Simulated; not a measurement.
In PBEsol in a plane-wave PAW code, EuO in the rock salt structure (Fm-3m) relaxes to a = 4.968 Å. Eu has 6 nearest neighbours from 2.48 Å (octahedral); O has 6 nearest neighbours from 2.48 Å (octahedral). Its formation energy from the elements is -2.90 eV/atom, with no fitted shifts.

Electronic character: metallic (no gap). The magnetic state found is ferromagnetic.

An equation-of-state fit gives a bulk modulus of 111 GPa. The elastic constants imply a Debye temperature near 374 K. Bader charges are Eu +1.41, O -1.41 e.

Measured, for comparison: gap (eV) 1.12 [compiled measured gap; temperature not stated; sources disagree; as given in Manish Kothakonda, Aaron D. Kaplan, Eric B. Isaacs et al., ACS Materials Au (2022), arXiv:2208.02841] against 0.00 (no spin–orbit coupling); a (Å) 5.127 [0 K or low temperature; 10 K; as given in arXiv:1203.6771] against 4.968; B₀ (GPa) 118 [room temperature; sources disagree; as given in arXiv:1003.2039] against 111. The calculation is for a static lattice.

Symmetry was held in the PBEsol relaxation. Magnetic state: ferromagnetic, chosen from 3 collinear starts compared on coarse meshes (ties went to the first, and starts can fall back to one state), not a proven ground state. Textbook magnetic order: ferromagnetic. Caveat: open 4f shells can settle in a state that is not the lowest. No Hubbard U is applied. As this level gives no gap, shear constants depend on the k-mesh and smearing (Fermi–Dirac, 0.1 eV here). The references are the lowest solids computed at this level, not always the standard phases (solids in place of the gases). Spin–orbit coupling is left out wherever it is not named.

Potentials: the later of the program's two PAW sets.
